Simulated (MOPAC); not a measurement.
A run for MOPAC: PM6 on CH3NO (SMILES NC=O), a point of a torsion scan.

```
PM6 1SCF PRECISE CHARGE=0 THREADS=1
CH3NO

N     -0.71005215 1    -0.10810757 1    -0.24370707 1
C      0.65573200 1    -0.01078615 1    -0.01334206 1
O      1.47627830 1    -0.73884814 1    -0.49009953 1
H     -1.19385474 1    -0.82768632 1     0.27608236 1
H     -1.18441611 1     0.76653844 1    -0.03602043 1
H      0.95529068 1     0.94561253 1     0.47079312 1
```

Program output:

```
*******************************************************************************
 **                                                                           **
 **                              MOPAC v23.2.5                                **
 **                                                                           **
 *******************************************************************************
 ** MOPAC's Digital Object Identifier: https://doi.org/10.5281/zenodo.6511958 **
 **                                                                           **
 ** Please cite the open-source release paper for use of this MOPAC version:  **
 ** J. E. Moussa and J. J. P. Stewart (2026)                                  **
 ** MOPAC: An open-source semiempirical molecular orbital program             **
 ** J. Open Source Softw., 11(119), 8025, https://doi.org/10.21105/joss.08025 **
 *******************************************************************************

                              PM6 CALCULATION RESULTS

 *******************************************************************************
 *  PM6        - The PM6 Hamiltonian to be used
 *
 *
 *
 *                 CHARGE ON SYSTEM = 0
 *
 *
 *
 *  PRECISE    - TIGHTER CRITERIA TO BE USED
 *  1SCF       - DO 1 SCF AND THEN STOP
 *  THREADS=1  - MULTI-THREADING NOT USED
 *  T=         - A TIME OF 172800.0 SECONDS REQUESTED
 *  DUMP=N     - RESTART FILE WRITTEN EVERY 7200.0 SECONDS REQUESTED
 *******************************************************************************
PM6 1SCF PRECISE CHARGE=0 THREADS=1
 CH3NO

   ATOM   CHEMICAL          X               Y               Z
  NUMBER   SYMBOL      (ANGSTROMS)     (ANGSTROMS)     (ANGSTROMS)

     1       N         -0.71005215  *  -0.10810757  *  -0.24370707  *
     2       C          0.65573200  *  -0.01078615  *  -0.01334206  *
     3       O          1.47627830  *  -0.73884814  *  -0.49009953  *
     4       H         -1.19385474  *  -0.82768632  *   0.27608236  *
     5       H         -1.18441611  *   0.76653844  *  -0.03602043  *
     6       H          0.95529068  *   0.94561253  *   0.47079312  *



          CARTESIAN COORDINATES

    NO.       ATOM           X           Y           Z

     1         N         -0.7101     -0.1081     -0.2437
     2         C          0.6557     -0.0108     -0.0133
     3         O          1.4763     -0.7388     -0.4901
     4         H         -1.1939     -0.8277      0.2761
     5         H         -1.1844      0.7665     -0.0360
     6         H          0.9553      0.9456      0.4708

 General Reference for PM6:
 "Optimization of Parameters for Semiempirical Methods V: Modification of NDDO Approximations
 and Application to 70 Elements", J. J. P. Stewart, J. Mol. Mod., 13, 1173-1213 (2007)
 URL: https://link.springer.com/article/10.1007/s00894-007-0233-4

           Empirical Formula: C H3 N O  =     6 atoms



      MOLECULAR POINT GROUP   :   C1


      RHF CALCULATION, NO. OF DOUBLY OCCUPIED LEVELS = 9


 -------------------------------------------------------------------------------
 PM6 1SCF PRECISE CHARGE=0 THREADS=1
 CH3NO



     1SCF WAS SPECIFIED, SO BFGS WAS NOT USED
     SCF FIELD WAS ACHIEVED


                              PM6 CALCULATION
                                                       MOPAC v23.2.5 Linux




          FINAL HEAT OF FORMATION =        -24.11134 KCAL/MOL =    -100.88183 KJ/MOL


          COSMO AREA              =         75.45 SQUARE ANGSTROMS
          COSMO VOLUME            =         56.65 CUBIC ANGSTROMS

          IONIZATION POTENTIAL    =         10.290541 EV
          HOMO LUMO ENERGIES (EV) =        -10.291  0.367
          NO. OF FILLED LEVELS    =          9
          MOLECULAR WEIGHT        =         45.0408         POINT GROUP:  C1

          MOLECULAR DIMENSIONS (Angstroms)

            Atom       Atom       Distance
            H     5    O     3     3.09058
            H     6    H     4     2.62371
            H     4    N     1     0.61186


          SCF CALCULATIONS        =          1





   ATOM   CHEMICAL          X               Y               Z
  NUMBER   SYMBOL      (ANGSTROMS)     (ANGSTROMS)     (ANGSTROMS)

     1       N         -0.71005215  *  -0.10810757  *  -0.24370707  *
     2       C          0.65573200  *  -0.01078615  *  -0.01334206  *
     3       O          1.47627830  *  -0.73884814  *  -0.49009953  *
     4       H         -1.19385474  *  -0.82768632  *   0.27608236  *
     5       H         -1.18441611  *   0.76653844  *  -0.03602043  *
     6       H          0.95529068  *   0.94561253  *   0.47079312  *

                             CARTESIAN COORDINATES

   1    N       -0.710052150    -0.108107570    -0.243707070
   2    C        0.655732000    -0.010786150    -0.013342060
   3    O        1.476278300    -0.738848140    -0.490099530
   4    H       -1.193854740    -0.827686320     0.276082360
   5    H       -1.184416110     0.766538440    -0.036020430
   6    H        0.955290680     0.945612530     0.470793120


           Empirical Formula: C H3 N O  =     6 atoms



      MOLECULAR POINT GROUP   :   C1


                  EIGENVALUES
 -33.31858 -31.57938 -22.57182 -18.70884 -17.45120 -15.06112 -14.45911 -11.39948
 -10.29054   0.36721   2.35928   4.00826   4.37521   5.33138   5.86876


              NET ATOMIC CHARGES AND DIPOLE CONTRIBUTIONS

  ATOM NO.   TYPE          CHARGE      No. of ELECS.   s-Pop       p-Pop
    1          N          -0.560413        5.5604     1.56427     3.99614
    2          C           0.446005        3.5540     1.10375     2.45024
    3          O          -0.447008        6.4470     1.84479     4.60222
    4          H           0.251249        0.7488     0.74875
    5          H           0.227291        0.7727     0.77271
    6          H           0.082875        0.9171     0.91712
 DIPOLE           X         Y         Z       TOTAL
 POINT-CHG.    -2.207     2.069     2.161     3.718
 HYBRID        -0.249     0.010     0.709     0.752
 SUM           -2.456     2.078     2.870     4.312


          ATOMIC ORBITAL ELECTRON POPULATIONS

     Atom    s        px        py        pz
    1  N   1.56427   1.14973   1.21461   1.63181
    2  C   1.10375   0.81839   0.88440   0.74746
    3  O   1.84479   1.56690   1.58054   1.45477
    4  H   0.74875
    5  H   0.77271
    6  H   0.91712

 **********************
 *                    *
 * JOB ENDED NORMALLY *
 *                    *
 **********************




 == MOPAC DONE ==
```

The run finished.

Cost: very roughly 0.03 core-seconds.
